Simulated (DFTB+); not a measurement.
DFTB+ input (SCC-DFTB): The folder sk holds the Slater-Koster set scc that CP2K ships.

```
Geometry = xyzFormat {
10

C      0.02216329     1.27259407    -0.25454176
O      0.03476913     0.00145880     0.52664644
C      0.00976330    -1.27429895    -0.24666827
H      0.07084685     2.06943035     0.48062170
H      0.91860218     1.24270488    -0.86432977
H     -0.88570640     1.30663167    -0.85134996
H      0.05070786    -2.06701103     0.49340913
H     -0.89841275    -1.30318417    -0.84328195
H      0.90643236    -1.25691049    -0.85660244
H     -0.63218269     0.00689771     1.23562197
}
Driver = GeometryOptimization {
  Optimizer = Rational {}
  MaxSteps = 500
  OutputPrefix = "geo_end"
  Convergence { GradElem = 1e-5 }
}
Hamiltonian = DFTB {
  SCC = Yes
  SCCTolerance = 1e-8
  MaxSCCIterations = 300
  Charge = 1
  SlaterKosterFiles = Type2FileNames {
    Prefix = "sk/"
    Separator = ""
    Suffix = ".spl"
    LowerCaseTypeName = Yes
  }
  MaxAngularMomentum {
    C = "p"
    H = "s"
    O = "p"
  }
  Filling = Fermi { Temperature [K] = 0 }
}
ParserOptions { ParserVersion = 14 }
```

Output:

```
|===============================================================================
|
|  DFTB+ development version
|
|  Copyright (C) 2006 - 2025  DFTB+ developers group
|
|===============================================================================
|
|  When publishing results obtained with DFTB+, please cite the following
|  reference:
|
|    Recent Developments in DFTB+, a Software Package for Efficient Atomistic
|    Quantum Mechanical Simulations, J. Phys. Chem. A 129, 5373−5390 (2025).
|    [https://doi.org/10.1021/acs.jpca.5c01146]
|
|  You should also cite additional publications crediting the parametrization
|  data you use. Please consult the documentation of the SK-files for the
|  references.
|
|===============================================================================

Reading input file 'dftb_in.hsd'
Parser version: 14

--------------------------------------------------------------------------------
Reading SK-files:
./sk/cc.spl
./sk/co.spl
./sk/ch.spl
./sk/oo.spl
./sk/oh.spl
./sk/hh.spl
Done.

Processed input in HSD format written to 'dftb_pin.hsd'

Starting initialization...
--------------------------------------------------------------------------------
WARNING!
-> Dipole printed for a charged system : origin dependent quantity
Mode:                        Geometry optimisation relaxation
Self consistent charges:     Yes
SCC-tolerance:                 0.100000E-07
Max. scc iterations:                    300
Shell resolved Hubbard:      No
Spin polarisation:           No
Nr. of up electrons:            10.000000
Nr. of down electrons:          10.000000
Periodic boundaries:         No
Electronic solver:           Relatively robust
Mixer:                       Broyden mixer
Mixing parameter:                  0.200000
Nr. of chrg. vec. in memory:            300
Max. SCC-cycles:                        300
Max. nr. of geometry steps:             500
Electronic temperature:              0.100000E-07 H      0.272114E-06 eV
Initial charges:             Set automatically (system chrg:   0.100E+01)
Included shells:             C:  s, p
                             O:  s, p
                             H:  s
[...]

********************************************************************************
 iSCC Total electronic   Diff electronic      SCC error
    4   -0.91965697E+01   -0.19539925E-13    0.37361081E-09
********************************************************************************

 Total charge:     1.00000000

 Atomic gross charges (e)
 Atom           Charge
    1      -0.01752152
    2      -0.05442849
    3      -0.01752152
    4       0.12362249
    5       0.12619535
    6       0.10756712
    7       0.12362248
    8       0.10756713
    9       0.12619536
   10       0.37470160

Nr. of electrons (up):     20.00000000
Atom populations (up)
 Atom       Population
    1       4.01752152
    2       6.05442849
    3       4.01752152
    4       0.87637751
    5       0.87380465
    6       0.89243288
    7       0.87637752
    8       0.89243287
    9       0.87380464
   10       0.62529840

l-shell populations (up)
 Atom Sh.   l       Population
    1   1   0       1.26050036
    1   2   1       2.75702116
    2   1   0       1.68726844
    2   2   1       4.36716005
    3   1   0       1.26050036
    3   2   1       2.75702116
    4   1   0       0.87637751
    5   1   0       0.87380465
    6   1   0       0.89243288
    7   1   0       0.87637752
    8   1   0       0.89243287
    9   1   0       0.87380464
   10   1   0       0.62529840

Orbital populations (up)
 Atom Sh.   l   m       Population  Label
    1   1   0   0       1.26050036  s
    1   2   1  -1       0.78491615  p_y
    1   2   1   0       0.93650350  p_z
    1   2   1   1       1.03560151  p_x
    2   1   0   0       1.68726844  s
    2   2   1  -1       1.25195589  p_y
    2   2   1   0       1.39333648  p_z
    2   2   1   1       1.72186768  p_x
    3   1   0   0       1.26050036  s
    3   2   1  -1       0.78301971  p_y
    3   2   1   0       0.93851652  p_z
    3   2   1   1       1.03548493  p_x
    4   1   0   0       0.87637751  s
    5   1   0   0       0.87380465  s
    6   1   0   0       0.89243288  s
    7   1   0   0       0.87637752  s
    8   1   0   0       0.89243287  s
    9   1   0   0       0.87380464  s
   10   1   0   0       0.62529840  s

Fermi level:                        -0.2961749362 H           -8.0593 eV
Band energy:                       -14.4712629055 H         -393.7831 eV
TS:                                  0.0000000000 H            0.0000 eV
Band free energy (E-TS):           -14.4712629055 H         -393.7831 eV
Extrapolated E(0K):                -14.4712629055 H         -393.7831 eV
Input / Output electrons (q):     20.0000000000     20.0000000000

Energy H0:                          -9.3220501552 H         -253.6659 eV
Energy SCC:                          0.1254804308 H            3.4145 eV
Total Electronic energy:            -9.1965697244 H         -250.2514 eV
Repulsive energy:                    0.1270515089 H            3.4572 eV
Total energy:                       -9.0695182154 H         -246.7941 eV
Extrapolated to 0:                  -9.0695182154 H         -246.7941 eV
Total Mermin free energy:           -9.0695182154 H         -246.7941 eV
Force related energy:               -9.0695182154 H         -246.7941 eV

Non-constrained calculation

SCC converged

Full geometry written in geo_end.{xyz|gen}

Warning: dipole moment is not defined absolutely!
Dipole moment:   -0.37861020    0.00274351    0.29230915 au
Dipole moment:   -0.96233121    0.00697330    0.74297580 Debye

Geometry converged
```

The dipole moment of an ion depends on the origin.
